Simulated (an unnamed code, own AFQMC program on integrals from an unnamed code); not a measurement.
# CH₂Si (singlet): quantum Monte Carlo beside coupled cluster at distance Si1–C2 = 1.774 Å, cc-pVDZ, part 2 of 2

unnamed code, Gaussian basis, and an in-house AFQMC program on its integrals; all values are calculated; cc-pVDZ, frozen cores. The steps go on from the part before.

### Step 13. Free-projection AFQMC, first-order trial on RHF (settings varied)

It reads the integrals that the CCSD(T) run on this determinant wrote.

On the command line:

```console
afqmc ham --method free --trial mp1 --walkers 20 --time-step 0.05 --max-blocks 30 --target-error 0.00076 --factor-cut 1e-06 --seed 9715 --times 0,0.05,0.1,0.15 --taylor-order 8
```

What it wrote:

```text
orbitals 36  electrons 5 5  factors 310 of 402
reference energy -327.74573419 Eh
CCSD correlation -0.23919331 Eh in 12 cycles, weight of the determinant in the CISD state 0.8412
repeat  energy at the last time / Eh  error
    10  -327.992639  0.001484
    20  -327.988132  0.001646
    30  -327.989609  0.001517
time / (1/Eh)  energy / Eh  error  mean overlap
  0.00  -327.986486  0.001739  1.1305
  0.05  -327.986923  0.001568  1.1438
  0.10  -327.988855  0.001597  1.1338
  0.15  -327.989609  0.001517  1.1329
energy -327.989609 +/- 0.001517 Eh
```

Energy -8925.0519 ± 0.0413 eV. Caveats: remainder of the start not in the error; error above the target.

### Step 14. UHF

Input file in.yaml:

```yaml
crystal:
  periodic: [false, false, false]
  atoms:
    - {symbol: Si, position_ang: [0.000000, 0.000000, 0.469659]}
    - {symbol: C, position_ang: [0.000000, 0.000000, -1.304890]}
    - {symbol: H, position_ang: [0.000000, 1.271280, 1.231239]}
    - {symbol: H, position_ang: [0.000000, -1.271280, 1.231239]}
basis:
  gaussian: {orbitals: cc-pVDZ}
magnetization: {spin_polarized: true, initial_magnetization: 0}
hamiltonian: {xc: hf}
output: {orbitals: {seedname: orbitals}}
```

On the command line:

```console
dft run in.yaml --threads 1 --pin off --events-out ev --progress --plain --max-ram 1382MiB
```

What it wrote, shortened:

```text
Functional definition: HF
  name "HF"
  cite "Fock, Z. Phys. 61, 126 (1930) doi:10.1007/BF01340294"
  parent pbe
[...]
402 factors; integrals over basis functions are off by at most 1.2e-3 eV
[...]
mean field -8918.96670694 eV, -327.7659809873 hartree, gradient 1.0e-5 eV, S^2 1.121953; 12 other end points of the search recorded, 0 dependent functions left out
reference -8918.96670694 eV, -327.7659809873 hartree; 11, 11 occupied and 31, 31 virtual orbitals, 402 factors
Total energy: -8918.96670694 eV, -327.7659809873 hartree
```

It took 1.6 s on 1 thread of Arm Neoverse V1, shared host.

From the report: ⟨S²⟩ of the determinant 1.122 (pure singlet: 0.00). The determinant is far from a pure spin state, so its energy mixes those of several spin states (harmless only where they are near-degenerate, as at dissociation).

### Step 15. CCSD(T) on UHF

Edit in.yaml of step 14 so:

```diff
@@ -10,3 +10,2 @@
 magnetization: {spin_polarized: true, initial_magnetization: 0}
-hamiltonian: {xc: hf}
-output: {orbitals: {seedname: orbitals}}
+correlation: {method: ccsd_t, electrons: outside_noble_gas, hamiltonian_folder: ham}
```

Same command.

What it wrote, shortened:

```text
Functional definition: HF
  name "HF"
  cite "Fock, Z. Phys. 61, 126 (1930) doi:10.1007/BF01340294"
  parent pbe
[...]
402 factors; integrals over basis functions are off by at most 1.2e-3 eV
[...]
mean field -8918.96670694 eV, -327.7659809873 hartree, gradient 1.7e-6 eV, S^2 1.121953; 32 other end points of the search recorded, 0 dependent functions left out
determinant -8918.96670694 eV, -327.7659809873 hartree, with singles and doubles -8924.84564165 eV, -327.9820278528 hartree
determinant -8918.72740281 eV, -327.7571867229 hartree, with singles and doubles -8924.28589832 eV, -327.9614576650 hartree
determinant -8918.66542742 eV, -327.7549091691 hartree, with singles and doubles -8924.30705187 eV, -327.9622350435 hartree
determinant -8918.12591080 eV, -327.7350822989 hartree, with singles and doubles -8924.13367270 eV, -327.9558634766 hartree
[...]
determinant -8918.66542742 eV, -327.7549091691 hartree, with singles and doubles -8924.31403454 eV, -327.9624916522 hartree
determinant -8918.57776520 eV, -327.7516876421 hartree, with singles and doubles -8924.87893145 eV, -327.9832512306 hartree
determinant -8918.57776520 eV, -327.7516876421 hartree, with singles and doubles -8924.89863905 eV, -327.9839754716 hartree
determinant -8918.41576357 eV, -327.7457341919 hartree, with singles and doubles -8924.92312448 eV, -327.9848752945 hartree
6 core orbitals not correlated: weight in the atoms' cores, before any rotation towards them, 1.000 or more for the frozen orbitals, at most 0.000 for the correlated occupied ones
reference -8918.96670694 eV, -327.7659809873 hartree; 5, 5 occupied and 31, 31 virtual orbitals, 402 factors
second order -4.40032982 eV of doubles, -0.00000000 eV of singles
cycle   1  -5.92377677 eV  change   -3.3e-7 eV  update   2.4e-6
perturbative correction -0.26179351 eV, -0.0096207340 hartree
Total energy: -8925.15227722 eV, -327.9932965022 hartree
```

Run time: 12 s. Hardware: 1 thread of Arm Neoverse V1, shared host.

From the report: ⟨S²⟩ of the determinant 1.122 (pure singlet: 0.00); correlation -6.1856 eV; T1 0.100; largest double amplitude 0.19. The determinant is far from a pure spin state, so its energy mixes those of several spin states (harmless only where they are near-degenerate, as at dissociation).

This run also writes the integrals to the folder ham.

### Step 16. CCSDT(Q) on UHF

Edit in.yaml of step 15 so:

```diff
@@ -10,2 +10,2 @@
 magnetization: {spin_polarized: true, initial_magnetization: 0}
-correlation: {method: ccsd_t, electrons: outside_noble_gas, hamiltonian_folder: ham}
+correlation: {method: ccsdt_q, electrons: outside_noble_gas}
```

The command is unchanged.

What it wrote, shortened:

```text
Functional definition: HF
  name "HF"
  cite "Fock, Z. Phys. 61, 126 (1930) doi:10.1007/BF01340294"
  parent pbe
[...]
787 factors; integrals over basis functions are off by at most 2.3e-7 eV
[...]
mean field -8918.96675757 eV, -327.7659828477 hartree, gradient 2.3e-6 eV, S^2 1.121955; 32 other end points of the search recorded, 0 dependent functions left out
determinant -8918.96675757 eV, -327.7659828477 hartree, with singles and doubles -8924.84568513 eV, -327.9820294509 hartree
determinant -8918.72745473 eV, -327.7571886306 hartree, with singles and doubles -8924.28594545 eV, -327.9614593971 hartree
determinant -8918.66547973 eV, -327.7549110914 hartree, with singles and doubles -8924.30710125 eV, -327.9622368584 hartree
determinant -8918.12596323 eV, -327.7350842257 hartree, with singles and doubles -8924.13371159 eV, -327.9558649059 hartree
[...]
determinant -8918.57781557 eV, -327.7516894929 hartree, with singles and doubles -8924.87897979 eV, -327.9832530069 hartree
determinant -8918.57781557 eV, -327.7516894929 hartree, with singles and doubles -8924.89868792 eV, -327.9839772676 hartree
determinant -8918.41581213 eV, -327.7457359765 hartree, with singles and doubles -8924.92317313 eV, -327.9848770823 hartree
6 core orbitals not correlated: weight in the atoms' cores, before any rotation towards them, 1.000 or more for the frozen orbitals, at most 0.000 for the correlated occupied ones
reference -8918.96675757 eV, -327.7659828477 hartree; 5, 5 occupied and 31, 31 virtual orbitals, 787 factors
second order -4.40035173 eV of doubles, -0.00000000 eV of singles
cycle   1  -5.14542692 eV  change   -7.5e-1 eV  update   1.0e-1
[...]
cycle  55  -6.27147860 eV  change   -1.7e-7 eV  update   3.6e-7
perturbative correction -0.02910488 eV, -0.0010695847 hartree
Total energy: -8925.26734105 eV, -327.9975250202 hartree
```

Wall time 42 s (1 thread of Arm Neoverse V1, shared host); peak memory 0.29 GiB.

From the report: ⟨S²⟩ of the determinant 1.122 (pure singlet: 0.00); correlation -6.3006 eV; T1 0.136; largest double amplitude 0.23. The determinant is far from a pure spin state, so its energy mixes those of several spin states (harmless only where they are near-degenerate, as at dissociation).

### Step 17. Phaseless AFQMC, CISD trial on UHF

It reads the integrals that the CCSD(T) run on this determinant wrote.

On the command line:

```console
afqmc ham --method phaseless --trial cisd --walkers 70 --populations 1 --least-time 40 --time-step 0.005 --steps-per-block 50 --equilibration-blocks 28 --max-blocks 300 --target-error 0.00038 --factor-cut 1e-05 --start spin_pure --seed 9067 --release-times 0.24,0.51,0.99,1.62,2.4 --release-step 0.03 --release-every 4 --taylor-order 6
```

What it wrote:

```text
orbitals 36  electrons 5 5  factors 268 of 402
reference energy -327.76598099 Eh
CCSD correlation -0.21769448 Eh in 27 cycles, weight of the determinant in the CISD state 0.6962
energy of the start -327.928868 Eh
 block  time / (1/Eh)  mean weight  energy / Eh
     1     0.250  1.0015  -327.949305
     2     0.500  0.9997  -327.963057
     3     0.750  1.0000  -327.974561
     4     1.000  1.0010  -327.981034
     5     1.250  1.0009  -327.982746
     6     1.500  0.9980  -327.983243
     7     1.750  1.0004  -327.980844
     8     2.000  0.9991  -327.986227
     9     2.250  1.0008  -327.993368
    10     2.500  0.9970  -327.996559
    17     4.250  1.0028  -327.985957
    25     6.250  0.9992  -328.002597
    33     8.250  1.0014  -327.992352
    41    10.250  0.9997  -327.998176
    49    12.250  1.0015  -327.990117
    57    14.250  1.0008  -327.994324
    65    16.250  0.9990  -328.002237
    73    18.250  1.0006  -328.001030
    81    20.250  1.0026  -327.990085
    89    22.250  1.0026  -327.992808
    97    24.250  1.0007  -327.999508
   105    26.250  1.0012  -327.992837
   113    28.250  0.9992  -328.003947
   121    30.250  1.0007  -328.005323
   129    32.250  1.0016  -327.992627
   137    34.250  1.0003  -327.993298
   145    36.250  1.0018  -327.995652
   153    38.250  1.0004  -327.988998
   161    40.250  1.0012  -327.997539
   169    42.250  1.0017  -327.995046
   177    44.250  0.9982  -328.001291
   185    46.250  1.0004  -327.998199
   193    48.250  1.0024  -327.986266
   201    50.250  0.9983  -328.002929
   209    52.250  0.9972  -327.994728
   217    54.250  1.0019  -327.997531
   225    56.250  0.9995  -327.996578
   233    58.250  0.9990  -327.992771
   241    60.250  0.9977  -328.001758
   249    62.250  0.9979  -327.989000
   257    64.250  1.0008  -328.002987
   265    66.250  0.9984  -328.000969
   273    68.250  0.9993  -328.007343
   281    70.250  0.9997  -327.980260
   289    72.250  0.9858  -327.998950
   297    74.250  0.9976  -327.983125
   305    76.250  0.9999  -327.993182
   313    78.250  1.0026  -327.995288
   321    80.250  1.0028  -327.997970
blocks merged  error / Eh  count
     1  0.000377  300
     2  0.000475  150
     4  0.000596  75
     8  0.000715  37
    16  0.000754  18
    32  0.000982  9
released: time / (1/Eh)  energy / Eh  error  mean overlap
  0.24  -327.995656  0.000851  1.0019
  0.51  -327.996195  0.000756  0.9957
  0.99  -327.996609  0.000926  0.9891
  1.62  -327.996281  0.000951  1.0079
  2.40  -327.995524  0.001372  0.9934
energy -327.994991 +/- 0.000754 Eh
```

Energy -8925.1984 ± 0.0205 eV. Caveats: constraint bias not in the error; error above the target. The error still grows with block length (0.0194 to 0.0267 eV), so the bar may be too small.

### Step 18. Phaseless AFQMC, single-determinant trial on UHF

It reads the integrals that the CCSD(T) run on this determinant wrote.

On the command line:

```console
afqmc ham --method phaseless --trial hf --walkers 140 --populations 1 --least-time 40 --time-step 0.005 --steps-per-block 20 --equilibration-blocks 112 --max-blocks 600 --target-error 0.00114 --factor-cut 1e-05 --start spin_pure --seed 1299 --taylor-order 6
```

What it wrote:

```text
orbitals 36  electrons 5 5  factors 268 of 402
reference energy -327.76598099 Eh
CCSD correlation -0.21769448 Eh in 27 cycles, weight of the determinant in the CISD state 0.6962
energy of the start -327.777313 Eh
 block  time / (1/Eh)  mean weight  energy / Eh
     1     0.100  1.0006  -327.815963
     2     0.200  1.0021  -327.841930
     3     0.300  1.0009  -327.865866
     4     0.400  1.0013  -327.882080
     5     0.500  1.0015  -327.901992
     6     0.600  1.0005  -327.922314
     7     0.700  1.0013  -327.939654
     8     0.800  1.0004  -327.950808
     9     0.900  1.0017  -327.956426
    10     1.000  0.9995  -327.960864
    18     1.800  0.9976  -327.980695
    35     3.500  0.9982  -327.996564
    52     5.200  0.9978  -328.002081
    69     6.900  0.9996  -327.996068
    86     8.600  1.0005  -327.995209
   103    10.300  1.0022  -328.020780
   120    12.000  1.0007  -328.012345
   137    13.700  0.9994  -328.009497
   154    15.400  1.0002  -327.999016
   171    17.100  0.9977  -328.016185
   188    18.800  1.0011  -328.031640
   205    20.500  0.9996  -328.070430
   222    22.200  1.0010  -327.997125
   239    23.900  1.0000  -328.011520
   256    25.600  0.9999  -328.000777
   273    27.300  0.9997  -327.993331
   290    29.000  0.9979  -327.999555
   307    30.700  1.0010  -327.982054
   324    32.400  0.9999  -327.981500
   341    34.100  0.9978  -327.972964
   358    35.800  0.9998  -327.999441
   375    37.500  1.0019  -327.974461
   392    39.200  0.9987  -327.972647
   409    40.900  1.0006  -327.972406
   426    42.600  1.0000  -328.018005
   443    44.300  1.0018  -328.017524
   460    46.000  1.0014  -327.968853
   477    47.700  0.9991  -327.977248
   494    49.400  1.0004  -327.977901
   511    51.100  1.0005  -327.984489
   528    52.800  0.9973  -327.991834
   545    54.500  1.0007  -327.976179
   562    56.200  1.0004  -328.023471
   579    57.900  0.9997  -327.985567
   596    59.600  0.9994  -327.999613
   613    61.300  0.9984  -327.969798
   630    63.000  1.0002  -328.039900
   647    64.700  1.0008  -328.017592
   664    66.400  0.9947  -327.987027
   681    68.100  0.9990  -327.990317
   698    69.800  1.0011  -327.992137
blocks merged  error / Eh  count
     1  0.000684  600
     2  0.000918  300
     4  0.001221  150
     8  0.001592  75
    16  0.001933  37
    32  0.002168  18
    64  0.002612  9
energy -327.994675 +/- 0.002168 Eh
```

Energy -8925.1898 ± 0.0590 eV. Caveats: constraint bias not in the error; error above the target. The error still grows with block length (0.0526 to 0.0711 eV), so the bar may be too small.

### Step 19. Free-projection AFQMC, CISD trial on UHF

It reads the integrals that the CCSD(T) run on this determinant wrote.

On the command line:

```console
afqmc ham --method free --trial cisd --walkers 70 --time-step 0.03 --max-blocks 80 --target-error 0.00038 --factor-cut 1e-05 --seed 5640 --times 0,0.21,0.42,0.81,1.2,1.8,2.4,3 --taylor-order 8
```

What it wrote:

```text
orbitals 36  electrons 5 5  factors 268 of 402
reference energy -327.76598099 Eh
CCSD correlation -0.21769448 Eh in 27 cycles, weight of the determinant in the CISD state 0.6962
repeat  energy at the last time / Eh  error
    10  -327.991117  0.002068
    20  -327.993035  0.001475
    30  -327.994605  0.001414
    40  -327.995387  0.001265
    50  -327.995443  0.001102
    60  -327.995531  0.000979
    70  -327.995527  0.000883
    80  -327.995623  0.000850
time / (1/Eh)  energy / Eh  error  mean overlap
  0.00  -327.983732  0.000315  1.4368
  0.21  -327.987967  0.000357  1.4320
  0.42  -327.990719  0.000364  1.4291
  0.81  -327.993085  0.000500  1.4330
  1.20  -327.993808  0.000524  1.4449
  1.80  -327.993851  0.000695  1.5045
  2.40  -327.995378  0.000782  1.5052
  3.00  -327.995623  0.000850  1.5058
energy -327.995623 +/- 0.000850 Eh
```

Hardware: 1 thread of Arm Neoverse V1, shared host.

Energy -8925.2156 ± 0.0231 eV. Caveats: remainder of the start not in the error; start is not spin pure; error above the target.

### Step 20. Phaseless AFQMC, first-order trial on UHF (settings varied)

It reads the integrals that the CCSD(T) run on this determinant wrote.

On the command line:

```console
afqmc ham --method phaseless --trial mp1 --walkers 160 --populations 1 --least-time 40 --time-step 0.04 --steps-per-block 50 --equilibration-blocks 3 --max-blocks 20 --target-error 0.00076 --factor-cut 1e-05 --start spin_pure --seed 1972 --taylor-order 6
```

What it wrote:

```text
orbitals 36  electrons 5 5  factors 268 of 402
reference energy -327.76598099 Eh
CCSD correlation -0.21769448 Eh in 27 cycles, weight of the determinant in the CISD state 0.6962
energy of the start -327.952765 Eh
 block  time / (1/Eh)  mean weight  energy / Eh
     1     2.000  1.0014  -327.990574
     2     4.000  0.9967  -327.991340
     3     6.000  1.0174  -327.995090
     4     8.000  0.9841  -327.998088
     5    10.000  1.0043  -327.996154
     6    12.000  0.9915  -327.994424
     7    14.000  0.9930  -327.996560
     8    16.000  1.0078  -328.000672
     9    18.000  0.9991  -327.999285
    10    20.000  0.9914  -327.997329
    11    22.000  1.0101  -327.993705
    12    24.000  0.9897  -327.997917
    13    26.000  0.9813  -327.992707
    14    28.000  1.0016  -327.991024
    15    30.000  1.0033  -327.996791
    16    32.000  1.0075  -327.998335
    17    34.000  0.9943  -327.992986
    18    36.000  0.9945  -328.007599
    19    38.000  1.0008  -328.002112
    20    40.000  0.9807  -328.000903
    21    42.000  0.9953  -328.003245
    22    44.000  1.0020  -327.991907
    23    46.000  1.0002  -327.994915
blocks merged  error / Eh  count
     1  0.000935  20
     2  0.001187  10
energy -327.997330 +/- 0.000935 Eh
```

Energy -8925.2620 ± 0.0254 eV. The run doesn't count as converged. Caveats: constraint bias not in the error; error not settled.

### Step 21. Free-projection AFQMC, first-order trial on UHF (settings varied)

It reads the integrals that the CCSD(T) run on this determinant wrote.

On the command line:

```console
afqmc ham --method free --trial mp1 --walkers 20 --time-step 0.05 --max-blocks 30 --target-error 0.00076 --factor-cut 1e-06 --seed 9715 --times 0,0.05,0.1,0.15 --taylor-order 8
```

What it wrote:

```text
orbitals 36  electrons 5 5  factors 310 of 402
reference energy -327.76598099 Eh
CCSD correlation -0.21769495 Eh in 27 cycles, weight of the determinant in the CISD state 0.6961
repeat  energy at the last time / Eh  error
    10  -327.987400  0.001572
    20  -327.987520  0.001030
    30  -327.986409  0.000845
time / (1/Eh)  energy / Eh  error  mean overlap
  0.00  -327.984449  0.000987  1.1116
  0.05  -327.985447  0.000936  1.1100
  0.10  -327.985703  0.000849  1.1153
  0.15  -327.986409  0.000845  1.1103
energy -327.986409 +/- 0.000845 Eh
```

Hardware: 1 thread of Arm Neoverse V1, shared host.

Energy -8924.9649 ± 0.0230 eV. Caveats: remainder of the start not in the error; start is not spin pure.

### Step 22. All levels side by side

On the RHF determinant, counted from CCSDT(Q) (a yardstick, not exact):

```
                                                   level  energy (eV)  from CCSDT(Q) (meV)  statistical error (meV)
                                                      HF   -8918.4158              +6850.9                                  
                                                     MP2   -8923.7727              +1494.0                                  
                                                    CCSD   -8924.9245               +342.1                                  
                                                 CCSD(T)   -8925.2000                +66.7                                  
                                                CCSDT(Q)   -8925.2666                  0.0                                  
     Phaseless AFQMC, CISD trial, step 0.005, 70 walkers   -8925.2142                +52.4                     20.0
Free-projection AFQMC, CISD trial, step 0.03, 70 walkers   -8925.2215                +45.2                     14.7
```

On the UHF determinant, counted from CCSDT(Q) (a yardstick, not exact):

```
                                                             level  energy (eV)  from CCSDT(Q) (meV)  statistical error (meV)
                                                                HF   -8918.9667              +6300.6                                  
                                                               MP2   -8923.3670              +1900.3                                  
                                                              CCSD   -8924.8905               +376.9                                  
                                                           CCSD(T)   -8925.1523               +115.1                                  
                                                          CCSDT(Q)   -8925.2673                  0.0                                  
               Phaseless AFQMC, CISD trial, step 0.005, 70 walkers   -8925.1984                +69.0                     20.5
Phaseless AFQMC, single-determinant trial, step 0.005, 140 walkers   -8925.1898                +77.6                     59.0
          Free-projection AFQMC, CISD trial, step 0.03, 70 walkers   -8925.2156                +51.7                     23.1
```

The functionals' totals stand on their own zeros and serve differences with other points: PBE -8935.291 eV; r2SCAN -8939.475 eV; PBE0 -8936.086 eV; B3LYP -8941.493 eV; wB97M-V -8939.663 eV; B2PLYP -8936.197 eV.

### Step 23. Summary of results

This closing draws on all 2 parts.

| quantity | value |
| --- | --- |
| CCSD(T) on RHF from CCSDT(Q) | +66.7 meV |
| Phaseless AFQMC, CISD trial on RHF from CCSDT(Q) | +52.4 ± 20.0 meV |
| Free-projection AFQMC, CISD trial on RHF from CCSDT(Q) | +45.2 ± 14.7 meV |
| CCSD(T) on UHF from CCSDT(Q) | +115.1 meV |
| Phaseless AFQMC, CISD trial on UHF from CCSDT(Q) | +69.0 ± 20.5 meV |
| Phaseless AFQMC, single-determinant trial on UHF from CCSDT(Q) | +77.6 ± 59.0 meV |
| Free-projection AFQMC, CISD trial on UHF from CCSDT(Q) | +51.7 ± 23.1 meV |

On RHF the phaseless walk with the CISD trial lies +52.4 meV from CCSDT(Q), within three error bars. Free projection has no constraint; at the last time it gives +45.2 ± 14.7 meV. On UHF the phaseless walk with the CISD trial lies +69.0 meV from CCSDT(Q), 3 times its error bar. Free projection has no constraint; at the last time it gives +51.7 ± 23.1 meV, and from a start that isn't spin pure other spins can mix in. Error bars are statistical and leave out the constraint, the time step and what remains of the start.
